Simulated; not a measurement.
AlCo (CsCl type, Pm-3m), PBE (plane waves, PAW), all energies at zero smearing, with the estimated change up to a 700 eV cutoff added, with one set of potentials and settings (totals compare only within such a set). Cell of 2 atoms (1 Al, 1 Co): -5664.843 eV.

```json
[
 {"element": "Al", "reference phase": "Fm-3m, 1 atoms in the cell", "E (eV/atom)": "-537.5049"},
 {"element": "Co", "reference phase": "P6_3/mmc, 2 atoms in the cell, spin-polarised", "E (eV/atom)": "-5126.1559"}
]
```

Formation energy per atom, worked out: (-5664.843 − 1×(-537.5049) − 1×(-5126.1559))/2 = -0.591 eV/atom (-57 kJ per mol of atoms), at 0 K, without zero-point energy or fitted corrections.

Measured, for comparison: ΔH_f (eV/atom) -0.54 [room temperature; 298 K; as given in Amanda Wang, Ryan Kingsbury, Matthew McDermott et al., Scientific Reports (2021), doi:10.1038/s41598-021-94550-5] against -0.59. The calculation is for a static lattice.

Symmetry was held in the PBE relaxation. The workflow began spin-polarised and lost its moments. The references are the lowest solids computed at this level, not always the standard phases.

Potentials: the later of the program's two PAW sets.
